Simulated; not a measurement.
SrTe (rock salt, Fm-3m) is relaxed with plane-wave PAW LDA. What lattice parameters of the conventional cell result?

a = 6.526 Å.

Is it a metal or does it have a gap at this level?

A gap of 1.44 eV, indirect.

Measured, for comparison: a (Å) 6.659 [temperature not stated; as given in S. C. Rakesh Roshan, N. Yedukondalu, Rajmohan Muthaiah et al., ACS Applied Energy Materials (2021), arXiv:2110.13857] against 6.526. The calculation is for a static lattice.

The LDA relaxation kept the symmetry of its start. Scalar-relativistic: spin–orbit coupling is off unless named, which matters more the heavier the elements.

Potentials: the later of the program's two PAW sets.
